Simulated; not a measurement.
# BNH3 (quartet): PBE, r2SCAN, B97M-V, PBE0, B3LYP over a scan of the distance B1–H4 along a hydrogen transfer, cc-pVTZ

How well do these functionals follow the top wave-function level for BNH3 (quartet) over a scan of the distance B1–H4 along a hydrogen transfer?

Program: an electronic-structure code, Gaussian basis. Level of theory: cc-pVTZ, all electrons in the functionals. These are calculated values, not measurements.

Plan: PBE, r2SCAN, B97M-V, PBE0, B3LYP, at 1.194 Å; 1.239 Å; 1.330 Å; 1.422 Å; 1.513 Å.

5 further runs of the same task are left out: 5 for a known fault of the program.

**1. The geometry**

The geometry derives from fragments relaxed apart (PBE0/def2-TZVP) and kept rigid, so it is no stationary point. A hydrogen atom is moved between rigid fragments.

5 atoms, charge 0, spin multiplicity 4.

Atoms are counted from 1 here; the program's logs count them from 0.

Bond lengths: B1–H2 1.193 Å, B1–H3 1.193 Å, B1–H4 1.193 Å. Angles: H2–B1–H3 120.0°, H2–B1–H4 120.0°, H3–B1–H4 120.0°.

No dispersion term is added; B97M-V holds VV10 nonlocal correlation. B3LYP takes the VWN-RPA correlation.

The geometry shown and the zero of energy belong to the point 1.194 Å. The yardstick, UCCSDT(Q), and other wave-function levels (R restricted, U unrestricted, valence and pair active spaces) come from earlier runs.

**2. PBE, 1.194 Å**

File in.yaml:

```yaml
crystal:
  periodic: [false, false, false]
  atoms:
    - {symbol: B, position_ang: [-1.284380, 0.000000, 0.000000]}
    - {symbol: H, position_ang: [-1.881114, 1.033571, 0.000000]}
    - {symbol: H, position_ang: [-1.881114, -1.033571, 0.000000]}
    - {symbol: H, position_ang: [-0.090915, 0.000000, 0.000000]}
    - {symbol: N, position_ang: [1.268620, 0.000000, 0.000000]}
basis:
  gaussian: {orbitals: cc-pVTZ}
magnetization: {spin_polarized: true, initial_magnetization: 3}
hamiltonian: {xc: {name: PBE}}
output: {orbitals: {seedname: orbitals}}
```

On the command line:

```sh
dft run in.yaml --threads 2 --pin off --events-out ev --progress --plain --max-ram 16896MiB --backend cuda --devices 0, --max-vram 18GiB
```

Log, cut to the lines that bear on the results:

```text
Functional definition: PBE
  name "PBE"
  cite "Perdew, Burke & Ernzerhof, Phys. Rev. Lett. 77, 3865 (1996) doi:10.1103/PhysRevLett.77.3865"
  parent pbe
[...]
567 factors; their error is unknown
[...]
mean field -2205.69830180 eV, -81.0579175152 hartree, gradient 1.3e-5 eV, S^2 3.753954; 3 other end points of the search recorded, 0 dependent functions left out
reference -2205.69833233 eV, -81.0579186372 hartree; 9, 6 occupied and 93, 96 virtual orbitals, 567 factors
Total energy: -2205.69833233 eV, -81.0579186372 hartree
```

Run time: 4 s. Hardware: 1 × H100 (card shared with other runs) with 2 threads of AMD EPYC 7R13, shared host; peak host memory 0.79 GiB.

From the report: ⟨S²⟩ of the determinant 3.754 (pure quartet: 3.75).

**3. PBE, 1.239 Å**

File in.yaml:

```yaml
crystal:
  periodic: [false, false, false]
  atoms:
    - {symbol: B, position_ang: [-1.286029, 0.000000, 0.000000]}
    - {symbol: H, position_ang: [-1.882762, 1.033571, 0.000000]}
    - {symbol: H, position_ang: [-1.882762, -1.033571, 0.000000]}
    - {symbol: H, position_ang: [-0.047029, 0.000000, 0.000000]}
    - {symbol: N, position_ang: [1.266971, 0.000000, 0.000000]}
basis:
  gaussian: {orbitals: cc-pVTZ}
magnetization: {spin_polarized: true, initial_magnetization: 3}
hamiltonian: {xc: {name: PBE}}
output: {orbitals: {seedname: orbitals}}
```

The command is unchanged.

Log, cut to the lines that bear on the results:

```text
Functional definition: PBE
  name "PBE"
  cite "Perdew, Burke & Ernzerhof, Phys. Rev. Lett. 77, 3865 (1996) doi:10.1103/PhysRevLett.77.3865"
  parent pbe
[...]
567 factors; their error is unknown
[...]
mean field -2205.69485024 eV, -81.0577906726 hartree, gradient 8.9e-5 eV, S^2 3.754341; 3 other end points of the search recorded, 0 dependent functions left out
reference -2205.69488096 eV, -81.0577918017 hartree; 9, 6 occupied and 93, 96 virtual orbitals, 567 factors
Total energy: -2205.69488096 eV, -81.0577918017 hartree
```

It took 1.5 s on 1 × H100 (card shared with other runs) with 2 threads of AMD EPYC 7R13, shared host; peak host memory 0.79 GiB.

From the report: ⟨S²⟩ of the determinant 3.754 (pure quartet: 3.75).

From 1.194 Å: +0.1 kcal/mol.

**4. PBE, 1.330 Å**

File in.yaml:

```yaml
crystal:
  periodic: [false, false, false]
  atoms:
    - {symbol: B, position_ang: [-1.289323, 0.000000, 0.000000]}
    - {symbol: H, position_ang: [-1.886057, 1.033571, 0.000000]}
    - {symbol: H, position_ang: [-1.886057, -1.033571, 0.000000]}
    - {symbol: H, position_ang: [0.040677, 0.000000, 0.000000]}
    - {symbol: N, position_ang: [1.263677, 0.000000, 0.000000]}
basis:
  gaussian: {orbitals: cc-pVTZ}
magnetization: {spin_polarized: true, initial_magnetization: 3}
hamiltonian: {xc: {name: PBE}}
output: {orbitals: {seedname: orbitals}}
```

The command is unchanged.

Log, cut to the lines that bear on the results:

```text
Functional definition: PBE
  name "PBE"
  cite "Perdew, Burke & Ernzerhof, Phys. Rev. Lett. 77, 3865 (1996) doi:10.1103/PhysRevLett.77.3865"
  parent pbe
[...]
567 factors; their error is unknown
[...]
mean field -2205.63207120 eV, -81.0554835855 hartree, gradient 1.1e-5 eV, S^2 3.755044; 4 other end points of the search recorded, 0 dependent functions left out
reference -2205.63210243 eV, -81.0554847333 hartree; 9, 6 occupied and 93, 96 virtual orbitals, 567 factors
Total energy: -2205.63210243 eV, -81.0554847333 hartree
```

It took 2.4 s on 1 × H100 (card shared with other runs) with 2 threads of AMD EPYC 7R13, shared host; peak host memory 0.79 GiB.

From the report: ⟨S²⟩ of the determinant 3.755 (pure quartet: 3.75).

From 1.194 Å: +1.5 kcal/mol.

**5. PBE, 1.422 Å**

File in.yaml:

```yaml
crystal:
  periodic: [false, false, false]
  atoms:
    - {symbol: B, position_ang: [-1.292654, 0.000000, 0.000000]}
    - {symbol: H, position_ang: [-1.889387, 1.033571, 0.000000]}
    - {symbol: H, position_ang: [-1.889387, -1.033571, 0.000000]}
    - {symbol: H, position_ang: [0.129346, 0.000000, 0.000000]}
    - {symbol: N, position_ang: [1.260346, 0.000000, 0.000000]}
basis:
  gaussian: {orbitals: cc-pVTZ}
magnetization: {spin_polarized: true, initial_magnetization: 3}
hamiltonian: {xc: {name: PBE}}
output: {orbitals: {seedname: orbitals}}
```

Launched as before.

Log, cut to the lines that bear on the results:

```text
Functional definition: PBE
  name "PBE"
  cite "Perdew, Burke & Ernzerhof, Phys. Rev. Lett. 77, 3865 (1996) doi:10.1103/PhysRevLett.77.3865"
  parent pbe
[...]
567 factors; their error is unknown
[...]
mean field -2205.52718301 eV, -81.0516290156 hartree, gradient 1.5e-5 eV, S^2 3.755412; 4 other end points of the search recorded, 0 dependent functions left out
reference -2205.52721485 eV, -81.0516301855 hartree; 9, 6 occupied and 93, 96 virtual orbitals, 567 factors
Total energy: -2205.52721485 eV, -81.0516301855 hartree
```

Run time: 1.2 s. Hardware: 1 × H100 (card shared with other runs) with 2 threads of AMD EPYC 7R13, shared host; peak host memory 0.79 GiB.

From the report: ⟨S²⟩ of the determinant 3.755 (pure quartet: 3.75).

From 1.194 Å: +3.9 kcal/mol.

**6. PBE, 1.513 Å**

File in.yaml:

```yaml
crystal:
  periodic: [false, false, false]
  atoms:
    - {symbol: B, position_ang: [-1.295948, 0.000000, 0.000000]}
    - {symbol: H, position_ang: [-1.892682, 1.033571, 0.000000]}
    - {symbol: H, position_ang: [-1.892682, -1.033571, 0.000000]}
    - {symbol: H, position_ang: [0.217052, 0.000000, 0.000000]}
    - {symbol: N, position_ang: [1.257052, 0.000000, 0.000000]}
basis:
  gaussian: {orbitals: cc-pVTZ}
magnetization: {spin_polarized: true, initial_magnetization: 3}
hamiltonian: {xc: {name: PBE}}
output: {orbitals: {seedname: orbitals}}
```

The command is unchanged.

Log, cut to the lines that bear on the results:

```text
Functional definition: PBE
  name "PBE"
  cite "Perdew, Burke & Ernzerhof, Phys. Rev. Lett. 77, 3865 (1996) doi:10.1103/PhysRevLett.77.3865"
  parent pbe
[...]
567 factors; their error is unknown
[...]
mean field -2205.35112080 eV, -81.0451588486 hartree, gradient 1.5e-5 eV, S^2 3.755400; 4 other end points of the search recorded, 0 dependent functions left out
reference -2205.35115316 eV, -81.0451600381 hartree; 9, 6 occupied and 93, 96 virtual orbitals, 567 factors
Total energy: -2205.35115316 eV, -81.0451600381 hartree
```

Wall time 1.7 s (1 × H100 (card shared with other runs) with 2 threads of AMD EPYC 7R13, shared host); peak host memory 0.79 GiB.

From the report: ⟨S²⟩ of the determinant 3.755 (pure quartet: 3.75).

From 1.194 Å: +8.0 kcal/mol.

**7. r2SCAN, 1.194 Å**

File in.yaml:

```yaml
crystal:
  periodic: [false, false, false]
  atoms:
    - {symbol: B, position_ang: [-1.284380, 0.000000, 0.000000]}
    - {symbol: H, position_ang: [-1.881114, 1.033571, 0.000000]}
    - {symbol: H, position_ang: [-1.881114, -1.033571, 0.000000]}
    - {symbol: H, position_ang: [-0.090915, 0.000000, 0.000000]}
    - {symbol: N, position_ang: [1.268620, 0.000000, 0.000000]}
basis:
  gaussian: {orbitals: cc-pVTZ}
magnetization: {spin_polarized: true, initial_magnetization: 3}
hamiltonian: {xc: {name: r2SCAN}}
```

The command is unchanged.

Log, cut to the lines that bear on the results:

```text
Functional definition: r2SCAN
  name "r2SCAN"
  cite "Furness, Kaplan, Ning, Perdew & Sun, J. Phys. Chem. Lett. 11, 8208 (2020) doi:10.1021/acs.jpclett.0c02405"
  cite "Furness, Kaplan, Ning, Perdew & Sun, J. Phys. Chem. Lett. 11, 9248 (2020) doi:10.1021/acs.jpclett.0c03077"
  parent r2scan
[...]
567 factors; their error is unknown
[...]
mean field -2207.79507991 eV, -81.1349726894 hartree, gradient 8.7e-5 eV, S^2 3.758167; 0 other end points of the search recorded, 0 dependent functions left out
reference -2207.79509087 eV, -81.1349730922 hartree; 9, 6 occupied and 93, 96 virtual orbitals, 567 factors
Total energy: -2207.79509087 eV, -81.1349730922 hartree
```

It took 2.6 s on 1 × H100 (card shared with other runs) with 2 threads of AMD EPYC 7R13, shared host; peak host memory 0.8 GiB.

From the report: ⟨S²⟩ of the determinant 3.758 (pure quartet: 3.75).

**8. r2SCAN, 1.239 Å**

File in.yaml:

```yaml
crystal:
  periodic: [false, false, false]
  atoms:
    - {symbol: B, position_ang: [-1.286029, 0.000000, 0.000000]}
    - {symbol: H, position_ang: [-1.882762, 1.033571, 0.000000]}
    - {symbol: H, position_ang: [-1.882762, -1.033571, 0.000000]}
    - {symbol: H, position_ang: [-0.047029, 0.000000, 0.000000]}
    - {symbol: N, position_ang: [1.266971, 0.000000, 0.000000]}
basis:
  gaussian: {orbitals: cc-pVTZ}
magnetization: {spin_polarized: true, initial_magnetization: 3}
hamiltonian: {xc: {name: r2SCAN}}
output: {forces: true}
```

Same command.

Log:

```text
Functional definition: r2SCAN
  name "r2SCAN"
  cite "Furness, Kaplan, Ning, Perdew & Sun, J. Phys. Chem. Lett. 11, 8208 (2020) doi:10.1021/acs.jpclett.0c02405"
  cite "Furness, Kaplan, Ning, Perdew & Sun, J. Phys. Chem. Lett. 11, 9248 (2020) doi:10.1021/acs.jpclett.0c03077"
  parent r2scan
  parameter k0 = 0.174
  parameter k1 = 0.065
  parameter a1 = 4.9479
  exchange = r2scan_x(k0 = k0, k1 = k1, a1 = a1)
  correlation = r2scan_c
567 factors; their error is unknown
mean field evaluation 1: about -2206.6592 eV, gradient 1.3e1 eV
mean field evaluation 2: about -2207.2951 eV, gradient 8.7e0 eV
mean field evaluation 4: about -2207.7844 eV, gradient 1.1e0 eV
mean field evaluation 8: about -2207.7690 eV, gradient 2.6e-1 eV
mean field evaluation 16: about -2207.7692 eV, gradient 2.5e-5 eV
mean field -2207.76918422 eV, -81.1340210404 hartree, gradient 2.5e-5 eV, S^2 3.758973; 0 other end points of the search recorded, 0 dependent functions left out
the calculation of the forces begins
reference -2207.76919522 eV, -81.1340214447 hartree; 9, 6 occupied and 93, 96 virtual orbitals, 567 factors
Total energy: -2207.76919522 eV, -81.1340214447 hartree
Atom 0 at    -1.286029     0.000000     0.000000 Å, force    -1.780497     0.000000     0.000000 eV/Å
Atom 1 at    -1.882762     1.033571     0.000000 Å, force     0.085028     0.026996    -0.000000 eV/Å
Atom 2 at    -1.882762    -1.033571     0.000000 Å, force     0.085028    -0.026996     0.000000 eV/Å
Atom 3 at    -0.047029     0.000000     0.000000 Å, force    -0.836561     0.000000     0.000000 eV/Å
Atom 4 at     1.266971     0.000000     0.000000 Å, force     2.447002    -0.000000    -0.000000 eV/Å
Dipole moment:    -0.187531    -0.000000    -0.000000 e Å
```

It took 1.6 s on 1 × H100 (card shared with other runs) with 2 threads of AMD EPYC 7R13, shared host; peak host memory 0.8 GiB.

From the report: ⟨S²⟩ of the determinant 3.759 (pure quartet: 3.75).

From 1.194 Å: +0.6 kcal/mol.

**9. r2SCAN, 1.330 Å**

File in.yaml:

```yaml
crystal:
  periodic: [false, false, false]
  atoms:
    - {symbol: B, position_ang: [-1.289323, 0.000000, 0.000000]}
    - {symbol: H, position_ang: [-1.886057, 1.033571, 0.000000]}
    - {symbol: H, position_ang: [-1.886057, -1.033571, 0.000000]}
    - {symbol: H, position_ang: [0.040677, 0.000000, 0.000000]}
    - {symbol: N, position_ang: [1.263677, 0.000000, 0.000000]}
basis:
  gaussian: {orbitals: cc-pVTZ}
magnetization: {spin_polarized: true, initial_magnetization: 3}
hamiltonian: {xc: {name: r2SCAN}}
output: {forces: true}
```

Same command.

Log:

```text
Functional definition: r2SCAN
  name "r2SCAN"
  cite "Furness, Kaplan, Ning, Perdew & Sun, J. Phys. Chem. Lett. 11, 8208 (2020) doi:10.1021/acs.jpclett.0c02405"
  cite "Furness, Kaplan, Ning, Perdew & Sun, J. Phys. Chem. Lett. 11, 9248 (2020) doi:10.1021/acs.jpclett.0c03077"
  parent r2scan
  parameter k0 = 0.174
  parameter k1 = 0.065
  parameter a1 = 4.9479
  exchange = r2scan_x(k0 = k0, k1 = k1, a1 = a1)
  correlation = r2scan_c
567 factors; their error is unknown
mean field evaluation 1: about -2206.6385 eV, gradient 1.3e1 eV
mean field evaluation 2: about -2207.3368 eV, gradient 7.8e0 eV
mean field evaluation 4: about -2207.6813 eV, gradient 1.1e0 eV
mean field evaluation 8: about -2207.6663 eV, gradient 2.6e-1 eV
mean field evaluation 16: about -2207.6665 eV, gradient 8.8e-5 eV
mean field -2207.66647391 eV, -81.1302465060 hartree, gradient 4.0e-5 eV, S^2 3.760520; 1 other end points of the search recorded, 0 dependent functions left out
the calculation of the forces begins
reference -2207.66648500 eV, -81.1302469138 hartree; 9, 6 occupied and 93, 96 virtual orbitals, 567 factors
Total energy: -2207.66648500 eV, -81.1302469138 hartree
Atom 0 at    -1.289323     0.000000     0.000000 Å, force    -1.348184     0.000000     0.000000 eV/Å
Atom 1 at    -1.886057     1.033571     0.000000 Å, force     0.123570     0.055417    -0.000000 eV/Å
Atom 2 at    -1.886057    -1.033571     0.000000 Å, force     0.123570    -0.055417    -0.000000 eV/Å
Atom 3 at     0.040677     0.000000     0.000000 Å, force    -1.300010    -0.000000     0.000000 eV/Å
Atom 4 at     1.263677     0.000000     0.000000 Å, force     2.401055    -0.000000    -0.000000 eV/Å
Dipole moment:    -0.221668     0.000000     0.000000 e Å
```

It took 3.1 s on 1 × H100 (card shared with other runs) with 2 threads of AMD EPYC 7R13, shared host; peak host memory 0.8 GiB.

From the report: ⟨S²⟩ of the determinant 3.761 (pure quartet: 3.75).

From 1.194 Å: +3.0 kcal/mol.

**10. r2SCAN, 1.422 Å**

File in.yaml:

```yaml
crystal:
  periodic: [false, false, false]
  atoms:
    - {symbol: B, position_ang: [-1.292654, 0.000000, 0.000000]}
    - {symbol: H, position_ang: [-1.889387, 1.033571, 0.000000]}
    - {symbol: H, position_ang: [-1.889387, -1.033571, 0.000000]}
    - {symbol: H, position_ang: [0.129346, 0.000000, 0.000000]}
    - {symbol: N, position_ang: [1.260346, 0.000000, 0.000000]}
basis:
  gaussian: {orbitals: cc-pVTZ}
magnetization: {spin_polarized: true, initial_magnetization: 3}
hamiltonian: {xc: {name: r2SCAN}}
output: {forces: true}
```

Same command.

Log:

```text
Functional definition: r2SCAN
  name "r2SCAN"
  cite "Furness, Kaplan, Ning, Perdew & Sun, J. Phys. Chem. Lett. 11, 8208 (2020) doi:10.1021/acs.jpclett.0c02405"
  cite "Furness, Kaplan, Ning, Perdew & Sun, J. Phys. Chem. Lett. 11, 9248 (2020) doi:10.1021/acs.jpclett.0c03077"
  parent r2scan
  parameter k0 = 0.174
  parameter k1 = 0.065
  parameter a1 = 4.9479
  exchange = r2scan_x(k0 = k0, k1 = k1, a1 = a1)
  correlation = r2scan_c
567 factors; their error is unknown
mean field evaluation 1: about -2206.5035 eV, gradient 1.4e1 eV
mean field evaluation 2: about -2207.2082 eV, gradient 8.5e0 eV
mean field evaluation 4: about -2207.5517 eV, gradient 1.1e0 eV
mean field evaluation 8: about -2207.5402 eV, gradient 2.9e-2 eV
mean field evaluation 16: about -2207.5402 eV, gradient 1.1e-4 eV
mean field evaluation 32: about -2205.4141 eV, gradient 1.1e1 eV
mean field -2207.54022570 eV, -81.1256069698 hartree, gradient 1.8e-5 eV, S^2 3.761378; 4 other end points of the search recorded, 0 dependent functions left out
the calculation of the forces begins
reference -2207.54023688 eV, -81.1256073809 hartree; 9, 6 occupied and 93, 96 virtual orbitals, 567 factors
Total energy: -2207.54023688 eV, -81.1256073809 hartree
Atom 0 at    -1.292654     0.000000     0.000000 Å, force    -1.488324     0.000000    -0.000000 eV/Å
Atom 1 at    -1.889387     1.033571     0.000000 Å, force     0.158856     0.082908    -0.000000 eV/Å
Atom 2 at    -1.889387    -1.033571     0.000000 Å, force     0.158856    -0.082908    -0.000000 eV/Å
Atom 3 at     0.129346     0.000000     0.000000 Å, force    -1.480683     0.000000     0.000000 eV/Å
Atom 4 at     1.260346     0.000000     0.000000 Å, force     2.651295     0.000000     0.000000 eV/Å
Dipole moment:    -0.255345    -0.000000     0.000000 e Å
```

It took 1.6 s on 1 × H100 (card shared with other runs) with 2 threads of AMD EPYC 7R13, shared host; peak host memory 0.81 GiB.

From the report: ⟨S²⟩ of the determinant 3.761 (pure quartet: 3.75).

From 1.194 Å: +5.9 kcal/mol.

[end of part 1 of 3]
